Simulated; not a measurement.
## Data sheet: SrTe (DFT)

SrTe:
```
CELL_PARAMETERS angstrom
      0.00000     3.30346     3.30346
      3.30346     0.00000     3.30346
      3.30346     3.30346     0.00000
ATOMIC_POSITIONS crystal
  Sr 0.00000 0.00000 0.00000
  Te 0.50000 0.50000 0.50000
```

Space group Fm-3m (No. 225), rock salt; conventional cell a = b = c = 6.607 Å, α = β = γ = 90.00°.

Method: PBEsol (plane waves, PAW). The cell and atoms are relaxed at this level. Other levels are named where they apply.

### Cell and energy

- Volume per atom: 36.05 Å³
- Density: 4.96 g/cm³
- Formation energy from the elements (no fitted shifts): -168 kJ/mol of atoms

### Electronic structure

- Band gap = 1.57 eV (indirect)
- Valence-band maximum = at Γ
- Conduction-band minimum = at X (3 equivalent valleys)
- Smallest direct gap on the standard path = 2.33 eV
- Electron effective mass = 0.24, 0.24, 1.3 mₑ (principal values)
- Electron effective mass with spin–orbit coupling = 0.24, 0.24, 1.3 mₑ (principal values)
- Hole effective mass, band 1 of 3 at the edge = 0.85 along [100], 0.85 along [110], 0.58 along [111] (mₑ)
- Hole effective mass, band 2 of 3 at the edge = 0.85 along [100], 0.50 along [110], 0.58 along [111] (mₑ)
- Hole effective mass, band 3 of 3 at the edge = 0.14 along [100], 0.16 along [110], 0.17 along [111] (mₑ)
- Hole effective mass with spin–orbit coupling, band 1 of 2 at the edge = 0.77 along [100], 0.57 along [110], 0.52 along [111] (mₑ)
- Hole effective mass with spin–orbit coupling, band 2 of 2 at the edge = 0.18 along [100], 0.19 along [110], 0.20 along [111] (mₑ)
- HSE06 gap on the PBEsol cell = 2.37 eV
- Gap with spin–orbit coupling = 1.28 eV

### Mechanics

Bulk modulus (Birch–Murnaghan fit): 35.7 GPa
Pressure derivative B′: 4.2

Measured values beside these (the calculation is for a static lattice, so differences also hold thermal and zero-point effects unless the basis says static lattice):

```tsv
quantity	measured	PBEsol	basis and source
a (Å)	6.659	6.607	temperature not stated; as given in S. C. Rakesh Roshan, N. Yedukondalu, Rajmohan Muthaiah et al., ACS Applied Energy Materials (2021), arXiv:2110.13857
B₀ (GPa)	39.5	35.7	temperature not stated; as given in S. C. Rakesh Roshan, N. Yedukondalu, Rajmohan Muthaiah et al., ACS Applied Energy Materials (2021), arXiv:2110.13857
```

The cell was relaxed with PBEsol under the symmetry of its start. The references are the lowest solids computed at this level, not always the standard phases. Spin–orbit coupling is left out wherever it is not named.

Potentials: the later of the program's two PAW sets.
